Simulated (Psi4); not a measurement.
# C4H6 (SMILES CC1=CC1) at HSE06/def2-SVP, part 2 of 2

Psi4 1.11. Earlier steps stand in the parts before.

### Step 3. The doublet cation

Input file run.py:

```python
import psi4

psi4.set_memory('2200 MB')
psi4.set_num_threads(1)
psi4.set_output_file('output.dat', False)

m = psi4.geometry("""
1 2
C
C 1 1.466437
C 2 1.288969 1 152.00669
C 2 1.498752 3 64.53346 1 179.95991
H 1 1.091324 2 111.66692 3 -0.13114
H 1 1.09414 5 108.77066 2 -122.03279
H 1 1.094108 5 108.77696 6 -115.91882
H 3 1.07663 2 150.22202 1 0.03698
H 4 1.092082 2 119.65879 3 -105.9272
H 4 1.092091 9 113.36387 2 150.02444
symmetry c1
""")

options = {'reference': 'uks', 'puream': True, 'e_convergence': 1e-09, 'd_convergence': 1e-08, 'scf_type': 'pk', 'dft_radial_points': 99, 'dft_spherical_points': 590, 'maxiter': 100}
psi4.set_options(options)

e_tot, wfn = psi4.energy("hse06/def2-SVP", return_wfn=True)
psi4.oeprop(wfn, "DIPOLE", "MULLIKEN_CHARGES", "WIBERG_LOWDIN_INDICES", title="HSE06")
print(f'total energy {e_tot:.8f} hartree = {e_tot * 27.211386:.5f} eV')
```

Run with:

```console
$ python run.py
```

output.dat:

```text
Psi4 1.11 release

   => Loading Basis Set <=

    Name: DEF2-SVP
    Role: ORBITAL
    Keyword: BASIS

         ---------------------------------------------------------
                                   SCF
                              UKS Reference
                        1 Threads,   2098 MiB Core
         ---------------------------------------------------------

  ==> Geometry <==

    Molecular point group: c1
    Full point group: C1

    Geometry (in Angstrom), charge = 1, multiplicity = 2:

       Center              X                  Y                   Z               Mass
    ------------   -----------------  -----------------  -----------------  -----------------
         C            0.000260205658    -0.089473487137    -1.644408089830    12.000000000000
         C            0.000260205658    -0.089473487137    -0.177971089830    12.000000000000
         C            0.000260205658    -0.694474887318     0.960191635240    12.000000000000
[... 6 lines of this table left out ...]
         H            0.911488644201     1.334420487784     1.305550788583     1.007825032230

  Running in c1 symmetry.

  Rotational constants: A =      0.69606  B =      0.21450  C =      0.17497 [cm^-1]
  Rotational constants: A =  20867.21805  B =   6430.49076  C =   5245.56478 [MHz]
  Nuclear repulsion =  108.734767945730724

  Charge       = 1
  Multiplicity = 2
  Electrons    = 29
  Nalpha       = 15
  Nbeta        = 14

  ==> Algorithm <==

  SCF Algorithm Type is PK.
  DIIS enabled.
  MOM disabled.
  Fractional occupation disabled.
  Guess Type is SAD.
  Energy threshold   = 1.00e-09
  Density threshold  = 1.00e-08
  Integral threshold = 1.00e-12

  ==> Primary Basis <==

  Basis Set: DEF2-SVP
    Blend: DEF2-SVP
    Number of shells: 42
    Number of basis functions: 86
    Number of Cartesian functions: 90
    Spherical Harmonics?: true
    Max angular momentum: 2

  ==> DFT Potential <==

   => LibXC <=

    Version 7.1.2

   => Composite Functional: HSE06 <=

    HSE06 Hyb-GGA Exchange-Correlation Functional

    Deriv               =              1
    GGA                 =           TRUE
    Meta                =          FALSE

    Exchange Hybrid     =           TRUE
    MP2 Hybrid          =          FALSE

   => Exchange Functionals <=

    1.0000   short-range part of the PBE (default w=0 gives PBEh) [omega = 0.1100]
    -0.2500   short-range part of the PBE (default w=0 gives PBEh) [omega = 0.1100]

   => Exact (HF) Exchange <=

    -0.2500            HF,LR [omega = 0.1100]
    0.2500               HF

   => Correlation Functionals <=

    1.0000   Perdew, Burke & Ernzerhof

   => LibXC Density Thresholds  <==

    XC_HYB_GGA_XC_HSE06:  1.00E-15

   => Molecular Quadrature <=

    Radial Scheme          =       TREUTLER
    Pruning Scheme         =           NONE
    Nuclear Scheme         =       TREUTLER

    Blocking Scheme        =         OCTREE
    BS radius alpha        =              1
    Pruning alpha          =              1
    Radial Points          =             99
    Spherical Points       =            590
    Total Points           =         550300
    Total Blocks           =           3906
    Max Points             =            256
    Max Functions          =             86
    Weights Tolerance      =       1.00E-15

  ==> Integral Setup <==

  Using in-core PK algorithm.
   Calculation information:
      Number of atoms:                  10
      Number of AO shells:              42
      Number of primitives:             78
      Number of atomic orbitals:        90
      Number of basis functions:        86

      Integral cutoff                 1.00e-12
      Number of threads:                 1

  Performing in-core PK
  Using 20998233 doubles for integral storage.
  We computed 397957 shell quartets total.
  Whereas there are 408156 unique shell quartets.

  Computing range-separated integrals for PK
  We computed 397957 wK shell quartets total.
  Whereas there are 408156 wK unique shell quartets.

  ==> DiskJK: Disk-Based J/K Matrices <==

    J tasked:                  Yes
    K tasked:                  Yes
    wK tasked:                 Yes
    Omega:               1.100E-01
    Memory [MiB]:              417
    Schwarz Cutoff:          1E-12

  Cached 50.0% of DFT collocation blocks in 0.568 [GiB].

  Minimum eigenvalue in the overlap matrix is 1.1686332204E-03.
  Reciprocal condition number of the overlap matrix is 2.0029127554E-04.
    Using symmetric orthogonalization.

  ==> Pre-Iterations <==

  SCF Guess: Superposition of Atomic Densities via on-the-fly atomic UHF (no occupation information).

   -------------------------
    Irrep   Nso     Nmo
   -------------------------
     A         86      86
   -------------------------
    Total      86      86
   -------------------------

  ==> Iterations <==

                        Total Energy        Delta E     RMS |[F,P]|

   @UKS iter SAD:  -155.31208975823245   -1.55312e+02   0.00000e+00
   @UKS iter   1:  -155.13840235673425    1.73687e-01   6.68045e-03 ADIIS/DIIS
   @UKS iter   2:  -155.14675748485976   -8.35513e-03   6.43011e-03 ADIIS/DIIS
   @UKS iter   3:  -155.31672851701711   -1.69971e-01   6.76074e-04 ADIIS/DIIS
   @UKS iter   4:  -155.31816547748369   -1.43696e-03   3.45278e-04 ADIIS/DIIS
   @UKS iter   5:  -155.31860685902689   -4.41382e-04   3.13290e-05 DIIS
   @UKS iter   6:  -155.31861461318465   -7.75416e-06   1.75317e-05 DIIS
   @UKS iter   7:  -155.31861594543588   -1.33225e-06   1.32963e-05 DIIS
   @UKS iter   8:  -155.31861678422578   -8.38790e-07   2.28129e-06 DIIS
   @UKS iter   9:  -155.31861682378613   -3.95603e-08   1.22868e-06 DIIS
   @UKS iter  10:  -155.31861683525406   -1.14679e-08   4.73878e-07 DIIS
   @UKS iter  11:  -155.31861683198451    3.26955e-09   8.58949e-08 DIIS
   @UKS iter  12:  -155.31861683200748   -2.29647e-11   1.60037e-08 DIIS
   @UKS iter  13:  -155.31861683202081   -1.33298e-11   5.26282e-09 DIIS
  Energy and wave function converged.

  ==> Post-Iterations <==

   Electrons on quadrature grid:
      Nalpha   =   15.0000001078 ; deviation = 1.078e-07
      Nbeta    =   14.0000000940 ; deviation = 9.403e-08
      Ntotal   =   29.0000002019 ; deviation = 2.019e-07

   @Spin Contamination Metric:   3.177099710E-03
   @S^2 Expected:                7.500000000E-01
   @S^2 Observed:                7.531770997E-01
   @S   Expected:                5.000000000E-01
   @S   Observed:                5.000000000E-01

    Orbital Energies [Eh]
    ---------------------

    Alpha Occupied:

       1A    -10.538621     2A    -10.530325     3A    -10.482489
       4A    -10.442351     5A     -1.178215     6A     -0.966120
       7A     -0.861838     8A     -0.793148     9A     -0.719402
      10A     -0.710913    11A     -0.657799    12A     -0.629952
      13A     -0.590926    14A     -0.539377    15A     -0.530966

    Alpha Virtual:

      16A     -0.274366    17A     -0.119900    18A     -0.110869
      19A     -0.088267    20A     -0.086970    21A     -0.058918
      22A     -0.044258    23A     -0.033536    24A     -0.019387
[... 20 lines of this table left out ...]
      85A      2.865413    86A      3.180684

    Beta Occupied:

       1A    -10.533145     2A    -10.521496     3A    -10.482803
       4A    -10.442326     5A     -1.156027     6A     -0.962264
       7A     -0.842725     8A     -0.781164     9A     -0.703902
      10A     -0.681873    11A     -0.652430    12A     -0.615922
      13A     -0.583803    14A     -0.537912

    Beta Virtual:

      15A     -0.433578    16A     -0.221567    17A     -0.113024
      18A     -0.105807    19A     -0.082855    20A     -0.081178
      21A     -0.048378    22A     -0.040354    23A     -0.030419
[... 20 lines of this table left out ...]
      84A      2.774430    85A      2.868581    86A      3.189647

    Final Occupation by Irrep:
              A
    DOCC [    14 ]
    SOCC [     1 ]
    NA   [    15 ]
    NB   [    14 ]

  @UKS Final Energy:  -155.31861683202081

   => Energetics <=

    Nuclear Repulsion Energy =            108.7347679457307237
    One-Electron Energy =                -415.2879878033357954
    Two-Electron Energy =                 169.4407346735770545
    DFT Exchange-Correlation Energy =     -18.2061316479927804
    Empirical Dispersion Energy =           0.0000000000000000
    VV10 Nonlocal Energy =                  0.0000000000000000
    Total Energy =                       -155.3186168320208083

  UHF NO Occupations:
  HONO-2 :   13  A 1.9995605
  HONO-1 :   14  A 1.9994440
  HONO-0 :   15  A 1.0000000
  LUNO+0 :   16  A 0.0005560
  LUNO+1 :   17  A 0.0004395
  LUNO+2 :   18  A 0.0002116
  LUNO+3 :   19  A 0.0001630

Computation Completed

Properties will be evaluated at   0.000000,   0.000000,   0.000000 [a0]

Properties computed using the SCF density matrix

 Multipole Moments:

 ------------------------------------------------------------------------------------
     Multipole            Electronic (a.u.)      Nuclear  (a.u.)        Total (a.u.)
 ------------------------------------------------------------------------------------

 L = 1.  Multiply by 2.5417464519 to convert [e a0] to [Debye]
 Dipole X            :          0.0006540           -0.0010497           -0.0003957
 Dipole Y            :         -0.8170102            0.7876085           -0.0294018
 Dipole Z            :          2.0275428           -1.8305961            0.1969466
 Magnitude           :                                                    0.1991296

 ------------------------------------------------------------------------------------

	total time  =         41 seconds =       0.68 minutes

Properties will be evaluated at   0.000000,   0.000000,   0.000000 [a0]

Properties computed using the HSE06 density matrix

 Multipole Moments:

 ------------------------------------------------------------------------------------
     Multipole            Electronic (a.u.)      Nuclear  (a.u.)        Total (a.u.)
 ------------------------------------------------------------------------------------

 L = 1.  Multiply by 2.5417464519 to convert [e a0] to [Debye]
 Dipole X            :          0.0006540           -0.0010497           -0.0003957
 Dipole Y            :         -0.8170102            0.7876085           -0.0294018
 Dipole Z            :          2.0275428           -1.8305961            0.1969466
 Magnitude           :                                                    0.1991296

 ------------------------------------------------------------------------------------
  Mulliken Charges: (a.u.)
   Center  Symbol    Alpha    Beta     Spin     Total
       1     C     2.98668  2.99218 -0.00550  0.02114
       2     C     3.10399  2.80074  0.30324  0.09527
       3     C     3.24935  2.74700  0.50235  0.00365
[... 6 lines of this table left out ...]
      10     H     0.45545  0.34245  0.11300  0.20211

   Total alpha = 15.00000, Total beta = 14.00000, Total charge =  1.00000

  Wiberg Bond Indices using Orthogonal Lowdin Orbitals:

  Total Bond Index:
  Irrep: 1 Size: 10 x 10

                 1                   2                   3                   4                   5

    1     0.00000000000000     1.16770368385323     0.08595014916191     0.06303318488199     0.93577964700916
    2     1.16770368385323     0.00000000000000     1.58878025714523     1.11057127809620     0.05141532266585
    3     0.08595014916191     1.58878025714523     0.00000000000000     1.14095112434526     0.00608935845749
[... 6 lines of this table left out ...]
   10     0.00645780124527     0.06273185019931     0.07104171908165     0.86758760735294     0.00064114885457

                 6                   7                   8                   9                  10

    1     0.89092048730125     0.89112329313189     0.00303545157964     0.00645623121568     0.00645780124527
    2     0.07803688218491     0.07791922849686     0.06746837372353     0.06272824579518     0.06273185019931
    3     0.01717073519339     0.01714545815502     0.93517278588931     0.07103945792320     0.07104171908165
[... 6 lines of this table left out ...]
   10     0.00287044358537     0.00215087757354     0.00236187310678     0.04061964722175     0.00000000000000

  Alpha Contribution:
  Irrep: 1 Size: 10 x 10

                 1                   2                   3                   4                   5

    1     0.00000000000000     0.56001339071872     0.04761659552187     0.02865424707489     0.46792125590180
    2     0.56001339071872     0.00000000000000     0.98789053342028     0.52515119595270     0.02536161092814
    3     0.04761659552187     0.98789053342028     0.00000000000000     0.53647299127057     0.00314416233727
[... 6 lines of this table left out ...]
   10     0.00119245076820     0.02276409445266     0.02561153366119     0.47801125601444     0.00028362707774

                 6                   7                   8                   9                  10

    1     0.45969387353027     0.45973646609869     0.00170758870856     0.00119218819466     0.00119245076820
    2     0.02846996308552     0.02845548526658     0.03683348751183     0.02276387758368     0.02276409445266
    3     0.01401168124319     0.01397652782142     0.46967949047416     0.02561228348215     0.02561153366119
[... 6 lines of this table left out ...]
   10     0.00007727648008     0.00045422731945     0.00128646978158     0.01596540453948     0.00000000000000

  Beta Contribution:
  Irrep: 1 Size: 10 x 10

                 1                   2                   3                   4                   5

    1     0.00000000000000     0.60769029313451     0.03833355364005     0.03437893780710     0.46785839110735
    2     0.60769029313451     0.00000000000000     0.60088972372495     0.58542008214350     0.02605371173771
    3     0.03833355364005     0.60088972372495     0.00000000000000     0.60447813307469     0.00294519612022
[... 6 lines of this table left out ...]
   10     0.00526535047707     0.03996775574665     0.04543018542046     0.38957635133850     0.00035752177683

                 6                   7                   8                   9                  10

    1     0.43122661377097     0.43138682703320     0.00132786287107     0.00526404302102     0.00526535047707
    2     0.04956691909938     0.04946374323029     0.03063488621170     0.03996436821151     0.03996775574665
    3     0.00315905395020     0.00316893033360     0.46549329541514     0.04542717444105     0.04543018542046
[... 6 lines of this table left out ...]
   10     0.00279316710529     0.00169665025408     0.00107540332520     0.02465424268227     0.00000000000000

  Atomic Valences:

 #  #
 Irrep: 1
      1:    4.050459929380014
      2:    4.267355122160307
      3:    3.933341045352457
      4:    4.132164760991703
      5:    1.074934733262991
      6:    1.066937138940198
      7:    1.066978292011770
      8:    1.064367286892044
      9:    1.056470343847839
     10:    1.056462968221175
```

The script printed:

```text
total energy -155.31861683 hartree = -4226.43484 eV
```

It took 43 s on 1 thread of Intel Xeon 6975P-C (Granite Rapids), shared host; peak memory 0.98 GiB.

### Step 4. Summary of results

The summary covers parts 1 to 2.

Level: HSE06/def2-SVP.

```
                                          quantity          value
                        singlet C4H6: total energy  -155.65349 Eh
                       singlet C4H6: dipole moment         0.95 D
                         singlet C4H6: HOMO energy       -6.39 eV
                         singlet C4H6: LUMO energy        0.34 eV
                       singlet C4H6: HOMO–LUMO gap        6.73 eV
                      doublet cation: total energy  -155.31862 Eh
doublet cation: HOMO energy (highest over α and β)      -14.45 eV
 doublet cation: LUMO energy (lowest over α and β)      -11.80 eV
                              doublet cation: ⟨S²⟩          0.753
vertical ionisation energy (to the doublet cation)       9.112 eV
```

**Reading.** The vertical ionisation energy comes to 9.11 eV (210 kcal/mol). The negative HOMO energy of the first species, 6.39 eV, lies 2.72 eV below that difference. With no_com the log's rotational constants are taken about the origin, not the centre of mass, so they aren't the molecule's. At HSE06/def2-SVP: Experiment gives 0.84 D for the dipole moment (NIST CCCBDB), so the computed value is 0.11 D (13 %) too high. Mulliken charges (doublet cation) run from -0.08 on C4 to +0.20 on H10.
